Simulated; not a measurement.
# CH (quartet): one geometry, many settings at distance C1–H2 = 1.708 Å

What do other methods and options give for CH (quartet) at this geometry, and how long do they take?

Program: an electronic-structure code, Gaussian basis. Level of theory: the settings change from run to run. These are calculated values, not measurements.

14 further runs of the same task are left out: 10 that didn't finish, 4 set aside as unsound or not needed. Runs told in other sessions of the task aren't counted.

### 1 The geometry

The geometry derives from a PBE0/def2-TZVP stationary point (not a proven minimum). One bond is set to the value named and the two fragments are kept rigid.

2 atoms, charge 0, spin multiplicity 4.

Atoms are counted from 1 here; the program's logs count them from 0.

No contacts short enough for the rule that draws bonds.

### 2 CCSD on UHF/cc-pVTZ

File in.yaml:

```yaml
crystal:
  periodic: [false, false, false]
  atoms:
    - {symbol: C, position_ang: [0.000000, 0.000000, 0.000000]}
    - {symbol: H, position_ang: [0.000000, 0.000000, 1.708000]}
basis:
  gaussian: {orbitals: cc-pVTZ}
magnetization: {spin_polarized: true, initial_magnetization: 3}
hamiltonian: {pseudopotentials: {relativity: none}}
correlation: {method: ccsd, electrons: valence}
scf: {omitted_lower_state_checks: [cluster_reference]}
```

Command:

```sh
> dft run in.yaml --threads 1 --pin off --events-out ev --progress --plain --max-ram 2393MiB
```

Log, shortened:

```text
Functional definition: HF
  name "HF"
  cite "Fock, Z. Phys. 61, 126 (1930) doi:10.1007/BF01340294"
  parent pbe
[...]
250 factors; integrals over basis functions are off by at most 7.5e-4 eV
[...]
mean field -1039.65047647 eV, -38.2064503098 hartree, gradient 9.3e-6 eV, S^2 3.797897; 0 other end points of the search recorded, 0 dependent functions left out
1 core orbitals not correlated: weight in the atoms' cores, before any rotation towards them, 1.000 or more for the frozen orbitals, at most 0.000 for the correlated occupied ones
reference -1039.65047647 eV, -38.2064503098 hartree; 4, 1 occupied and 39, 42 virtual orbitals, 250 factors
second order -2.10063125 eV of doubles, -0.00000000 eV of singles
cycle   1  -2.47879568 eV  change   -3.8e-1 eV  update   5.9e-2
[...]
cycle  14  -2.78239070 eV  change   -1.9e-6 eV  update   4.7e-7
Total energy: -1042.43286716 eV, -38.3087012819 hartree
Checks for a lower state left out: cluster_reference
```

It took 0.42 s on 1 thread of INTEL XEON PLATINUM 8581C at 2.30GHz, shared host.

From the report: ⟨S²⟩ of the determinant 3.798 (pure quartet: 3.75); correlation -2.7824 eV; T1 0.039; largest double amplitude 0.12.

### 3 MP2 on ROHF/cc-pVTZ

File in.yaml:

```yaml
crystal:
  periodic: [false, false, false]
  atoms:
    - {symbol: C, position_ang: [0.000000, 0.000000, 0.000000]}
    - {symbol: H, position_ang: [0.000000, 0.000000, 1.708000]}
basis:
  gaussian: {orbitals: cc-pVTZ}
magnetization: {spin_polarized: false, initial_magnetization: 3}
correlation: {method: mp2, electrons: valence}
accuracy: high
output: {forces: true}
```

Launched as before.

Log, shortened:

```text
Functional definition: HF
  name "HF"
  cite "Fock, Z. Phys. 61, 126 (1930) doi:10.1007/BF01340294"
  parent pbe
[...]
575 factors; integrals over basis functions are off by at most 2.8e-9 eV
[...]
mean field -1039.39118653 eV, -38.1969215804 hartree, gradient 4.1e-8 eV, S^2 3.750000; 0 other end points of the search recorded, 0 dependent functions left out
1 core orbitals not correlated: weight in the atoms' cores, before any rotation towards them, 1.000 or more for the frozen orbitals, at most 0.000 for the correlated occupied ones
reference -1039.39118653 eV, -38.1969215804 hartree; 4, 1 occupied and 39, 42 virtual orbitals, 575 factors
second order -2.25840710 eV of doubles, -0.10966934 eV of singles
[...]
Total energy: -1041.75926297 eV, -38.2839467844 hartree
Atom 0 at     0.000000     0.000000     0.000000 Å, force    -0.000000     0.000000     3.372903 eV/Å
Atom 1 at     0.000000     0.000000     1.708000 Å, force     0.000000    -0.000000    -3.372903 eV/Å
Dipole moment:     0.000000    -0.000000     0.217933 e Å
```

Run time: 0.37 s. Hardware: 1 thread of INTEL XEON PLATINUM 8581C at 2.30GHz, shared host.

### 4 CASSCF(3,6)/6-31G

File in.yaml:

```yaml
crystal:
  periodic: [false, false, false]
  atoms:
    - {symbol: C, position_ang: [0.000000, 0.000000, 0.000000]}
    - {symbol: H, position_ang: [0.000000, 0.000000, 1.708000]}
basis:
  gaussian: {orbitals: 6-31G}
magnetization: {spin_polarized: false, initial_magnetization: 3}
correlation: {active_space: {window: {electrons: 3, orbitals: 6}}}
accuracy: high
```

Launched as before.

Log:

```text
Functional definition: HF
  name "HF"
  cite "Fock, Z. Phys. 61, 126 (1930) doi:10.1007/BF01340294"
  parent pbe
  exchange = exact_x
  correlation = 0
242 factors; integrals over basis functions are off by at most 2.2e-9 eV
mean field evaluation 1: about -1038.1563 eV, gradient 7.5e0 eV
mean field evaluation 2: about -1038.1567 eV, gradient 7.5e0 eV
mean field evaluation 4: about -1038.9539 eV, gradient 7.3e-1 eV
mean field evaluation 8: about -1038.9733 eV, gradient 7.8e-2 eV
mean field evaluation 16: about -1038.9737 eV, gradient 1.6e-8 eV
mean field -1038.97366465 eV, -38.1815779343 hartree, gradient 1.7e-8 eV, S^2 3.750000; 0 other end points of the search recorded, 0 dependent functions left out
reference -1038.97366465 eV, -38.1815779343 hartree; 5, 2 occupied and 6, 9 virtual orbitals, 242 factors
state -1039.17453306 eV, -38.1889597121 hartree
Total energy: -1039.17453306 eV, -38.1889597121 hartree
```

It took 0.12 s on 1 thread of INTEL XEON PLATINUM 8581C at 2.30GHz, shared host.

From the report: 20 determinants; active occupations 1.00, 1.00, 1.00, 0.00, 0.00, 0.00.

### 5 NEVPT4(SD)(3,7)/def2-SVP

File in.yaml:

```yaml
crystal:
  periodic: [false, false, false]
  atoms:
    - {symbol: C, position_ang: [0.000000, 0.000000, 0.000000]}
    - {symbol: H, position_ang: [0.000000, 0.000000, 1.708000]}
basis:
  gaussian: {orbitals: def2-SVP}
magnetization: {spin_polarized: false, initial_magnetization: 3}
correlation: {method: fic_nevpt4_sd, electrons: outside_noble_gas, active_space: {window: {electrons: 3, orbitals: 7}, states: [{multiplicity: 4, weights: [1, 0.5]}], root: 0}}
accuracy: high
```

Launched as before.

Log:

```text
Functional definition: HF
  name "HF"
  cite "Fock, Z. Phys. 61, 126 (1930) doi:10.1007/BF01340294"
  parent pbe
  exchange = exact_x
  correlation = 0
346 factors; integrals over basis functions are off by at most 3.0e-9 eV
mean field evaluation 1: about -1037.3241 eV, gradient 7.6e0 eV
mean field evaluation 2: about -1037.3248 eV, gradient 7.6e0 eV
mean field evaluation 4: about -1038.1357 eV, gradient 7.3e-1 eV
mean field evaluation 8: about -1038.1486 eV, gradient 4.9e-3 eV
mean field evaluation 16: about -1038.1486 eV, gradient 2.2e-8 eV
mean field -1038.14860333 eV, -38.1512574899 hartree, gradient 2.2e-8 eV, S^2 3.750000; 0 other end points of the search recorded, 0 dependent functions left out
reference -1038.14860333 eV, -38.1512574899 hartree; 5, 2 occupied and 14, 17 virtual orbitals, 346 factors
state -1038.34085769 eV, -38.1583227075 hartree
state -1036.20173425 eV, -38.0797113710 hartree
state -1038.34085769 eV, -38.1583227075 hartree; corrected -1040.50547532 eV, -38.2378709380 hartree
state -1036.20173425 eV, -38.0797113710 hartree; corrected -1038.24606169 eV, -38.1548390188 hartree
Total energy: -1040.50547532 eV, -38.2378709380 hartree
```

Run time: 0.87 s. Hardware: 1 thread of INTEL XEON PLATINUM 8581C at 2.30GHz, shared host.

From the report: 12 determinants; active occupations (of the averaged states) 1.00, 1.00, 0.66, 0.33, 0.00, 0.00, 0.00.

### 6 CCSD(T) on UHF/cc-pVTZ

File in.yaml:

```yaml
crystal:
  periodic: [false, false, false]
  atoms:
    - {symbol: C, position_ang: [0.000000, 0.000000, 0.000000]}
    - {symbol: H, position_ang: [0.000000, 0.000000, 1.708000]}
basis:
  gaussian: {orbitals: cc-pVTZ}
magnetization: {spin_polarized: true, initial_magnetization: 3}
correlation: {method: ccsd_t, electrons: valence}
```

The command is unchanged.

Log, shortened:

```text
Functional definition: HF
  name "HF"
  cite "Fock, Z. Phys. 61, 126 (1930) doi:10.1007/BF01340294"
  parent pbe
[...]
250 factors; integrals over basis functions are off by at most 7.5e-4 eV
[...]
mean field -1039.65047647 eV, -38.2064503098 hartree, gradient 9.3e-6 eV, S^2 3.797897; 1 other end points of the search recorded, 0 dependent functions left out
determinant -1039.65047647 eV, -38.2064503098 hartree, with singles and doubles -1042.47160635 eV, -38.3101249208 hartree
determinant -1037.61624203 eV, -38.1316935729 hartree, with singles and doubles -1040.17209293 eV, -38.2256193613 hartree
1 core orbitals not correlated: weight in the atoms' cores, before any rotation towards them, 1.000 or more for the frozen orbitals, at most 0.000 for the correlated occupied ones
reference -1039.65047647 eV, -38.2064503098 hartree; 4, 1 occupied and 39, 42 virtual orbitals, 250 factors
second order -2.10063125 eV of doubles, -0.00000000 eV of singles
cycle   1  -2.76820397 eV  change   -2.2e-1 eV  update   1.6e-2
[...]
cycle  12  -2.78239146 eV  change    2.9e-6 eV  update   1.1e-6
perturbative correction -0.08820842 eV, -0.0032415998 hartree
Total energy: -1042.52107635 eV, -38.3119429098 hartree
```

Wall time 0.54 s (1 thread of INTEL XEON PLATINUM 8581C at 2.30GHz, shared host).

From the report: ⟨S²⟩ of the determinant 3.798 (pure quartet: 3.75); correlation -2.8706 eV; T1 0.039; largest double amplitude 0.12.

### 7 CASSCF(5,9)/cc-pVDZ

File in.yaml:

```yaml
crystal:
  periodic: [false, false, false]
  atoms:
    - {symbol: C, position_ang: [0.000000, 0.000000, 0.000000]}
    - {symbol: H, position_ang: [0.000000, 0.000000, 1.708000]}
basis:
  gaussian: {orbitals: cc-pVDZ}
magnetization: {spin_polarized: false, initial_magnetization: 3}
correlation: {active_space: {window: {electrons: 5, orbitals: 9}}}
```

Same command.

Log:

```text
Functional definition: HF
  name "HF"
  cite "Fock, Z. Phys. 61, 126 (1930) doi:10.1007/BF01340294"
  parent pbe
  exchange = exact_x
  correlation = 0
179 factors; integrals over basis functions are off by at most 1.7e-3 eV
mean field evaluation 1: about -1038.4058 eV, gradient 7.6e0 eV
mean field evaluation 2: about -1038.4063 eV, gradient 7.6e0 eV
mean field evaluation 4: about -1039.2144 eV, gradient 7.7e-1 eV
mean field evaluation 8: about -1039.2353 eV, gradient 6.4e-2 eV
mean field -1039.23558772 eV, -38.1912034296 hartree, gradient 3.1e-6 eV, S^2 3.750000; 0 other end points of the search recorded, 0 dependent functions left out
reference -1039.23558772 eV, -38.1912034296 hartree; 5, 2 occupied and 14, 17 virtual orbitals, 179 factors
state -1040.99202663 eV, -38.2557513691 hartree
Total energy: -1040.99202663 eV, -38.2557513691 hartree
```

It took 2.7 s on 1 thread of INTEL XEON PLATINUM 8581C at 2.30GHz, shared host.

From the report: 1,134 determinants; active occupations 1.93, 1.00, 0.99, 0.99, 0.06, 0.01, 0.01, 0.01, 0.00.

### 8 HF (UHF)/cc-pVTZ

File in.yaml:

```yaml
crystal:
  periodic: [false, false, false]
  atoms:
    - {symbol: C, position_ang: [0.000000, 0.000000, 0.000000]}
    - {symbol: H, position_ang: [0.000000, 0.000000, 1.708000]}
basis:
  gaussian: {orbitals: cc-pVTZ}
magnetization: {spin_polarized: true, initial_magnetization: 3}
hamiltonian: {xc: hf, pseudopotentials: {relativity: scalar}}
accuracy: high
output: {orbitals: {seedname: orbitals}}
```

Same command.

Log:

```text
Functional definition: HF
  name "HF"
  cite "Fock, Z. Phys. 61, 126 (1930) doi:10.1007/BF01340294"
  parent pbe
  exchange = exact_x
  correlation = 0
575 factors; integrals over basis functions are off by at most 2.8e-9 eV
mean field evaluation 1: about -1039.1706 eV, gradient 7.3e0 eV
mean field evaluation 2: about -1039.1719 eV, gradient 7.3e0 eV
mean field evaluation 4: about -1039.9330 eV, gradient 1.9e0 eV
mean field evaluation 8: about -1040.0386 eV, gradient 1.7e-3 eV
mean field -1040.03857594 eV, -38.2207127022 hartree, gradient 5.5e-8 eV, S^2 3.797663; 0 other end points of the search recorded, 0 dependent functions left out
reference -1040.03857594 eV, -38.2207127022 hartree; 5, 2 occupied and 39, 42 virtual orbitals, 575 factors
Total energy: -1040.03857594 eV, -38.2207127022 hartree
Relativity: scalar
```

It took 0.18 s on 1 thread of INTEL XEON PLATINUM 8581C at 2.30GHz, shared host.

From the report: ⟨S²⟩ of the determinant 3.798 (pure quartet: 3.75).

### 9 HF (ROHF)/6-31G*

File in.yaml:

```yaml
crystal:
  periodic: [false, false, false]
  atoms:
    - {symbol: C, position_ang: [0.000000, 0.000000, 0.000000]}
    - {symbol: H, position_ang: [0.000000, 0.000000, 1.708000]}
basis:
  gaussian: {orbitals: "6-31G*"}
magnetization: {spin_polarized: false, initial_magnetization: 3}
hamiltonian: {xc: hf}
output: {orbitals: {seedname: orbitals}}
```

Launched as before.

Log:

```text
Functional definition: HF
  name "HF"
  cite "Fock, Z. Phys. 61, 126 (1930) doi:10.1007/BF01340294"
  parent pbe
  exchange = exact_x
  correlation = 0
174 factors; integrals over basis functions are off by at most 7.7e-4 eV
mean field evaluation 1: about -1038.2044 eV, gradient 7.6e0 eV
mean field evaluation 2: about -1038.2052 eV, gradient 7.6e0 eV
mean field evaluation 4: about -1038.9989 eV, gradient 8.0e-1 eV
mean field evaluation 8: about -1039.0164 eV, gradient 2.0e-1 eV
mean field evaluation 16: about -1039.0195 eV, gradient 2.0e-5 eV
mean field -1039.01949469 eV, -38.1832621572 hartree, gradient 2.0e-5 eV, S^2 3.750000; 0 other end points of the search recorded, 0 dependent functions left out
reference -1039.01949469 eV, -38.1832621572 hartree; 5, 2 occupied and 12, 15 virtual orbitals, 174 factors
Total energy: -1039.01949469 eV, -38.1832621572 hartree
```

Run time: 0.06 s. Hardware: 1 thread of INTEL XEON PLATINUM 8581C at 2.30GHz, shared host.

### 10 CASSCF(3,10)/def2-TZVP

File in.yaml:

```yaml
crystal:
  periodic: [false, false, false]
  atoms:
    - {symbol: C, position_ang: [0.000000, 0.000000, 0.000000]}
    - {symbol: H, position_ang: [0.000000, 0.000000, 1.708000]}
basis:
  gaussian: {orbitals: def2-TZVP}
magnetization: {spin_polarized: false, initial_magnetization: 3}
correlation: {active_space: {window: {electrons: 3, orbitals: 10}, states: [{multiplicity: 4, weights: [1, 0.5, 0.5, 0.5]}], root: 1}}
```

The command is unchanged.

Log:

```text
Functional definition: HF
  name "HF"
  cite "Fock, Z. Phys. 61, 126 (1930) doi:10.1007/BF01340294"
  parent pbe
  exchange = exact_x
  correlation = 0
426 factors; integrals over basis functions are off by at most 1.9e-7 eV
mean field evaluation 1: about -1038.3963 eV, gradient 7.7e0 eV
mean field evaluation 2: about -1038.3968 eV, gradient 7.7e0 eV
mean field evaluation 4: about -1039.3817 eV, gradient 9.7e-1 eV
mean field evaluation 8: about -1039.4057 eV, gradient 2.0e-1 eV
mean field -1039.40881441 eV, -38.1975693929 hartree, gradient 2.5e-6 eV, S^2 3.750000; 0 other end points of the search recorded, 0 dependent functions left out
reference -1039.40881441 eV, -38.1975693929 hartree; 5, 2 occupied and 32, 35 virtual orbitals, 426 factors
state -1039.71802787 eV, -38.2089327781 hartree
state -1037.55905163 eV, -38.1295918645 hartree
state -1037.55905162 eV, -38.1295918644 hartree
state -1032.37900709 eV, -37.9392287389 hartree
Total energy: -1037.55905163 eV, -38.1295918645 hartree
```

Run time: 1.4 s. Hardware: 1 thread of INTEL XEON PLATINUM 8581C at 2.30GHz, shared host.

From the report: 120 determinants; active occupations (of the averaged states) 0.80, 0.79, 0.79, 0.59, 0.01, 0.01, 0.00, 0.00, 0.00, 0.00.

### 11 All runs side by side

Where basis and cores are those of an earlier FCI/cc-pVTZ run (-1042.5415 eV), and the records show the same count of frozen orbitals and kind of state, the miss against it is given; a blank cell means that this couldn't be shown.

| level | correlated | functions | energy (eV) | from FCI (meV) | time |
| --- | --- | --- | --- | --- | --- |
| CCSD on UHF/cc-pVTZ | valence | 44 | -1042.4329 |  | 0.42 s |
| MP2 on ROHF/cc-pVTZ | valence | 44 | -1041.7593 | 782.3 | 0.37 s |
| CASSCF(3,6)/6-31G |  | 11 | -1039.1745 |  | 0.12 s |
| NEVPT4(SD)(3,7)/def2-SVP (lowest root of an average) | outside noble gas | 19 | -1040.5055 |  | 0.87 s |
| CCSD(T) on UHF/cc-pVTZ | valence | 44 | -1042.5211 | 20.5 | 0.54 s |
| CASSCF(5,9)/cc-pVDZ |  | 19 | -1040.9920 |  | 2.7 s |
| HF (UHF)/cc-pVTZ (relativity set) |  | 44 | -1040.0386 |  | 0.18 s |
| HF (ROHF)/6-31G* |  | 17 | -1039.0195 |  | 0.06 s |
| CASSCF(3,10)/def2-TZVP (excited root 1 of an average) |  | 37 | -1037.5591 |  | 1.4 s |

### 12 Summary of results

| quantity | value |
| --- | --- |
| runs | 9 |
| quickest | HF (ROHF)/6-31G*, 0.06 s |
| slowest | CASSCF(5,9)/cc-pVDZ, 2.7 s |

In words: Total energies in different bases, with other cores or another treatment of relativity can't be set against each other. CASSCF(5,9)/cc-pVDZ took 45 times as long as HF (ROHF)/6-31G*; the jobs differ in more than the method. Among the correlated runs with a miss given, it spans +20 to +782 meV.

Hardware for the timed runs behind this: one thread of Intel Xeon Platinum 8581C. The machines were shared with other jobs. The program was a development build.
